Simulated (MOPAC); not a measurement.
# C5H9N (pivalonitrile) at PM6-D3H4

What is the adiabatic ionisation energy of C5H9N (pivalonitrile) at PM6-D3H4? 

The calculation is run with MOPAC 23.2.5.

11 further runs of the same task are left out: 1 that didn't finish, 10 set aside as unsound or not needed.

**The experiment to reproduce.**

NIST CCCBDB quotes, for the gas: dipole moment 3.95 D.

From CRC Handbook of Chemistry and Physics, for the gas at 298.15 K: heat of formation -0.5 kcal/mol.

The results are compared with them further down.

## (1) The molecule

The species is C5H9N (15 atoms), meant as a singlet with charge 0. As SMILES, `CC(C)(C)C#N`. All atoms were displaced at random from a relaxed shape. The run starts from this shape.

Bond lengths: C1–C2 1.544 Å, C2–C3 1.527 Å, C2–C4 1.543 Å, C2–C5 1.426 Å, C5–N6 1.138 Å, C1–H7 1.070 Å, C1–H8 1.117 Å, C1–H9 1.071 Å, C3–H10 1.110 Å, C3–H11 1.095 Å, C3–H12 1.079 Å, C4–H13 1.099 Å, C4–H14 1.081 Å, C4–H15 1.070 Å. Some angles: C1–C2–C3 109.0°, C1–C2–C4 109.7°, C1–C2–C5 108.5°, C3–C2–C4 110.9°, C3–C2–C5 108.9°, C4–C2–C5 109.9°, C2–C5–N6 178.5°, C2–C1–H7 110.3°, C2–C1–H8 109.3°, C2–C1–H9 111.8°.

## (2) A geometry optimisation at PM6-D3H4

calc.mop reads:

```
PM6-D3H4 DISP CYCLES=300 MULLIK PRECISE SINGLET EF GNORM=0.01 AUX(PRECISION=6) THREADS=1
optimise of C5H9N
CC(C)(C)C#N
C     -0.553443 1    -0.563180 1     1.258583 1
C     -0.057334 1     0.197190 1     0.010094 1
C      1.468197 1     0.153135 1    -0.023902 1
C     -0.654461 1    -0.444547 1    -1.259542 1
C     -0.478540 1     1.556143 1     0.110527 1
N     -0.814433 1     2.642766 1     0.160404 1
H     -0.254350 1    -1.589756 1     1.212043 1
H     -1.668413 1    -0.513083 1     1.301857 1
H     -0.191429 1    -0.120215 1     2.163797 1
H      1.854711 1     0.690497 1    -0.914974 1
H      1.820297 1    -0.881251 1    -0.095953 1
H      1.879144 1     0.618678 1     0.858144 1
H     -0.311142 1     0.108347 1    -2.145264 1
H     -0.318572 1    -1.469032 1    -1.342335 1
H     -1.723805 1    -0.406792 1    -1.230194 1
```

Launch:

```sh
$ mopac calc.mop
```

calc.out:

```text
MOPAC v23.2.5
PM6-D3H4 CALCULATION RESULTS
[...]
 *  GNORM      - EXIT WHEN GRADIENT NORM DROPS BELOW 0.010
[...]
           Empirical Formula: C5 H9 N  =    15 atoms
      MOLECULAR POINT GROUP   :   Cs
[...]
 CYCLE:     1 TIME:   0.008 TIME LEFT:  2.00D  GRAD.:   103.096 HEAT:  22.10867
[...]
 CYCLE:    63 TIME:   0.000 TIME LEFT:  2.00D  GRAD.:     0.010 HEAT:  17.19836
[...]
     SCF FIELD WAS ACHIEVED
[...]
                              SUM =         17.19836 KCAL/MOL = FINAL HEAT OF FORMATION
          TOTAL ENERGY            =       -914.29318 EV
          ELECTRONIC ENERGY       =      -3901.89643 EV
          CORE-CORE REPULSION     =       2987.60325 EV
          COSMO AREA              =        135.84 SQUARE ANGSTROMS
          COSMO VOLUME            =        128.75 CUBIC ANGSTROMS
          GRADIENT NORM           =          0.00995          =       0.00257 PER ATOM
          IONIZATION POTENTIAL    =         11.968178 EV
          HOMO LUMO ENERGIES (EV) =        -11.968  1.442
          NO. OF FILLED LEVELS    =         17
          MOLECULAR WEIGHT        =         83.1328         POINT GROUP:  C3v
[...]
                             CARTESIAN COORDINATES
   1    C       -0.569739004    -0.570216578     1.266053152
   2    C       -0.050944051     0.165700017     0.015808438
   3    C        1.488903492     0.146545191    -0.032644433
   4    C       -0.647922938    -0.444101710    -1.267003840
   5    C       -0.489938454     1.578824957     0.099629808
   6    N       -0.831779895     2.679387440     0.164827143
   7    H       -0.258284322    -1.636945595     1.232782893
   8    H       -1.680880155    -0.520409243     1.309264297
   9    H       -0.156371190    -0.102674826     2.187739692
  10    H        1.853493105     0.707462030    -0.922264489
  11    H        1.851766239    -0.902480690    -0.094946312
  12    H        1.909226685     0.619481317     0.883134560
  13    H       -0.293426819     0.116073738    -2.161164648
[...]
              NET ATOMIC CHARGES AND DIPOLE CONTRIBUTIONS
  ATOM NO.   TYPE          CHARGE      No. of ELECS.   s-Pop       p-Pop
    1          C          -0.518359        4.5184     1.10141     3.41695
    2          C           0.259640        3.7404     1.06221     2.67815
    3          C          -0.518365        4.5184     1.10142     3.41695
    4          C          -0.518363        4.5184     1.10142     3.41695
    5          C           0.012649        3.9874     1.16663     2.82072
    6          N          -0.218619        5.2186     1.80820     3.41042
    7          H           0.166384        0.8336     0.83362
    8          H           0.167045        0.8330     0.83295
    9          H           0.167041        0.8330     0.83296
   10          H           0.167044        0.8330     0.83296
   11          H           0.166385        0.8336     0.83361
   12          H           0.167044        0.8330     0.83296
[...]
 DIPOLE           X         Y         Z       TOTAL
 POINT-CHG.     1.008    -3.245    -0.192     3.403
 HYBRID         0.126    -0.405    -0.024     0.425
 SUM            1.134    -3.650    -0.216     3.828
[...]
 * JOB ENDED NORMALLY *
[...]
```

Run time: 0.22 s. Hardware: 1 thread of Arm Neoverse V1, shared host.

The path in brief:

```
step  energy from the first frame kept (eV)  largest force (eV/Å)
   0                                 0.0000                2.4009
   3                                -0.1986                0.5609
   6                                -0.2063                0.5180
   9                                -0.2121                0.0543
  12                                -0.2126                0.0572
  15                                -0.2128                0.0161
  18                                -0.2128                0.0081
  21                                -0.2129                0.0042
  24                                -0.2129                0.0033
  27                                -0.2129                0.0041
  30                                -0.2129                0.0040
  33                                -0.2129                0.0019
  36                                -0.2129                0.0019
  39                                -0.2129                0.0018
  42                                -0.2129                0.0006
  45                                -0.2128                0.0189
  48                                -0.2129                0.0004
  51                                -0.2129                0.0004
  54                                -0.2129                0.0003
  57                                -0.2129                0.0002
  60                                -0.2129                0.0005
  62                                -0.2129                0.0002
```

After the run. Bond lengths: C1–C2 1.541 Å, C2–C3 1.541 Å, C2–C4 1.541 Å, C2–C5 1.482 Å, C5–N6 1.154 Å, C1–H7 1.112 Å, C1–H8 1.113 Å, C1–H9 1.113 Å, C3–H10 1.113 Å, C3–H11 1.112 Å, C3–H12 1.113 Å, C4–H13 1.113 Å, C4–H14 1.112 Å, C4–H15 1.113 Å. Some angles: C1–C2–C3 110.9°, C1–C2–C4 110.9°, C1–C2–C5 108.0°, C3–C2–C4 110.9°, C3–C2–C5 108.0°, C4–C2–C5 108.0°, C2–C5–N6 180.0°, C2–C1–H7 109.9°, C2–C1–H8 110.3°, C2–C1–H9 110.3°.

## (3) The doublet cation: a structure relaxation at PM6-D3H4

input.mop reads:

```
PM6-D3H4 DISP CHARGE=1 CYCLES=300 GNORM=0.05 AUX(PRECISION=9) THREADS=1
C5H9N optimise

C     -0.569739 +1    -0.570217 +1     1.266053 +1
C     -0.050944 +1     0.165700 +1     0.015808 +1
C      1.488903 +1     0.146545 +1    -0.032644 +1
C     -0.647923 +1    -0.444102 +1    -1.267004 +1
C     -0.489938 +1     1.578825 +1     0.099630 +1
N     -0.831780 +1     2.679387 +1     0.164827 +1
H     -0.258284 +1    -1.636946 +1     1.232783 +1
H     -1.680880 +1    -0.520409 +1     1.309264 +1
H     -0.156371 +1    -0.102675 +1     2.187740 +1
H      1.853493 +1     0.707462 +1    -0.922264 +1
H      1.851766 +1    -0.902481 +1    -0.094946 +1
H      1.909227 +1     0.619481 +1     0.883135 +1
H     -0.293427 +1     0.116074 +1    -2.161165 +1
H     -0.335366 +1    -1.506888 +1    -1.360834 +1
H     -1.759556 +1    -0.396837 +1    -1.235037 +1
```

Launch:

```sh
$ mopac input.mop
```

input.out:

```text
MOPAC v23.2.5
PM6-D3H4 CALCULATION RESULTS
[...]
 *  GNORM      - EXIT WHEN GRADIENT NORM DROPS BELOW 0.050
[...]
           Empirical Formula: C5 H9 N  =    15 atoms
      MOLECULAR POINT GROUP   :   C3v
[...]
 CYCLE:     1 TIME:   0.125 TIME LEFT:  2.00D  GRAD.:   169.323 HEAT:  287.5068
[...]
 CYCLE:    65 TIME:   0.008 TIME LEFT:  2.00D  GRAD.:     0.049 HEAT:  264.9098
[...]
     SCF FIELD WAS ACHIEVED
[...]
                              SUM =        264.90982 KCAL/MOL = FINAL HEAT OF FORMATION
          TOTAL ENERGY            =       -903.48980 EV
          ELECTRONIC ENERGY       =      -3823.95947 EV
          CORE-CORE REPULSION     =       2920.46967 EV
          COSMO AREA              =        139.82 SQUARE ANGSTROMS
          COSMO VOLUME            =        134.23 CUBIC ANGSTROMS
          GRADIENT NORM           =          0.04904          =       0.01266 PER ATOM
          IONIZATION POTENTIAL    =         15.859035 EV
          ALPHA SOMO LUMO (EV)    =        -15.859 -6.834
          BETA  SOMO LUMO (EV)    =        -17.420 -7.948
          NO. OF ALPHA ELECTRONS  =         17
          NO. OF BETA  ELECTRONS  =         16
          MOLECULAR WEIGHT        =         83.1328         POINT GROUP:  Cs
[...]
                             CARTESIAN COORDINATES
   1    C       -0.584133848    -0.605342977     1.276164207
   2    C       -0.426992310     0.140794413     0.026009923
   3    C        1.720773452     0.216904797    -0.037049956
   4    C       -0.663363010    -0.477901008    -1.279907971
   5    C       -0.534524982     1.580736589     0.101562617
   6    N       -0.648124149     2.729203441     0.163079943
   7    H       -0.228082845    -1.670870561     1.225245118
   8    H       -1.699331636    -0.663969249     1.522636531
   9    H       -0.116009682    -0.112097034     2.174810581
  10    H        1.824751352     0.805455207    -0.952555869
  11    H        1.886021797    -0.860691480    -0.089841076
  12    H        1.883466947     0.722798267     0.918479227
  13    H       -0.255018375     0.106149367    -2.152852365
[...]
              NET ATOMIC CHARGES AND DIPOLE CONTRIBUTIONS
  ATOM NO.   TYPE          CHARGE      No. of ELECS.   s-Pop       p-Pop
    1          C          -0.624390        4.6244     1.10874     3.51565
    2          C           0.563836        3.4362     1.12886     2.30731
    3          C          -0.279803        4.2798     1.21048     3.06933
    4          C          -0.624386        4.6244     1.10872     3.51567
    5          C          -0.177914        4.1779     1.14224     3.03568
    6          N           0.091002        4.9090     1.79992     3.10908
    7          H           0.238020        0.7620     0.76198
    8          H           0.268672        0.7313     0.73133
    9          H           0.241248        0.7588     0.75875
   10          H           0.186402        0.8136     0.81360
   11          H           0.182903        0.8171     0.81710
   12          H           0.186428        0.8136     0.81357
[...]
 DIPOLE           X         Y         Z       TOTAL
 POINT-CHG.     0.673    -4.000    -0.221     4.062
 HYBRID         0.102    -0.488    -0.028     0.499
 SUM            0.775    -4.487    -0.248     4.561
[...]
                    (S**2)  =    0.756666
[...]
 * JOB ENDED NORMALLY *
[...]
```

Wall time 0.42 s (1 thread of Arm Neoverse V1, shared host).

Steps, from the record of the run:

```
step  energy from the first frame kept (eV)  largest force (eV/Å)
   0                                 0.0000                5.6755
   3                                -0.7586                1.0725
   6                                -0.8299                1.4580
   9                                -0.9172                0.3972
  12                                -0.9605                0.3439
  15                                -0.9721                0.1360
  18                                -0.9742                0.0766
  21                                -0.9761                0.1849
  24                                -0.9791                0.0549
  27                                -0.9794                0.0507
  30                                -0.9796                0.0566
  33                                -0.9798                0.0124
  36                                -0.9796                0.0463
  39                                -0.9798                0.0080
  42                                -0.9799                0.0047
  45                                -0.9799                0.0077
  48                                -0.9799                0.0023
  51                                -0.9799                0.0020
  54                                -0.9799                0.0029
  57                                -0.9799                0.0020
  60                                -0.9799                0.0010
  63                                -0.9799                0.0012
  64                                -0.9799                0.0012
```

After the run. Bond lengths: C1–C2 1.464 Å, C2–C4 1.464 Å, C2–C5 1.446 Å, C5–N6 1.156 Å, C1–H7 1.125 Å, C1–H8 1.144 Å, C1–H9 1.127 Å, C3–H10 1.093 Å, C3–H11 1.091 Å, C3–H12 1.093 Å, C4–H13 1.127 Å, C4–H14 1.125 Å, C4–H15 1.144 Å. Some angles: C1–C2–C4 121.9°, C1–C2–C5 117.1°, C4–C2–C5 117.1°, C2–C5–N6 178.6°, C2–C1–H7 114.2°, C2–C1–H8 108.3°, C2–C1–H9 114.4°, C2–C4–H13 114.4°, C2–C4–H14 114.2°, C2–C4–H15 108.3°. A long bond or contact: C2–C3 2.150 Å.

## (4) What came out

Level: PM6-D3H4.

| quantity | value |
| --- | --- |
| run 1, PM6-D3H4: total energy at the end | -33.59965 Eh |
| run 1, PM6-D3H4: dipole moment | 3.83 D |
| run 1, PM6-D3H4: HOMO energy | -11.97 eV |
| run 1, PM6-D3H4: LUMO energy | 1.44 eV |
| run 1, PM6-D3H4: HOMO–LUMO gap | 13.41 eV |
| run 1, PM6-D3H4: dispersion energy | -7.24 kJ/mol |
| run 1, PM6-D3H4: heat of formation | 17.2 kcal/mol |
| doublet cation: total energy at the end | -33.20264 Eh |
| doublet cation: HOMO energy (over α and β) | -15.86 eV |
| doublet cation: LUMO energy (over α and β) | -7.95 eV |
| doublet cation: dispersion energy | -7.83 kJ/mol |
| doublet cation: heat of formation | 264.9 kcal/mol |
| doublet cation: ⟨S²⟩ | 0.757 |
| adiabatic ionisation energy (to the doublet cation, no zero-point term) | 10.742 eV |

What this shows: The adiabatic ionisation energy (to the doublet cation, no zero-point term) is 10.74 eV (1036 kJ/mol). The second species lost a bond as it relaxed, so this leads to another structure. The optimisation (run 1, PM6-D3H4) took 62 steps and changed the energy by -0.213 eV. Mulliken charges (run 1, PM6-D3H4) run from -0.65 on C3 to +0.29 on C2. The measured dipole moment is 3.95 D (NIST CCCBDB); the computed value is 0.12 D (3 %) too low. The measured heat of formation at 298 K is -0.5 kcal/mol (CRC Handbook of Chemistry and Physics); the method is off by +17.7 kcal/mol.
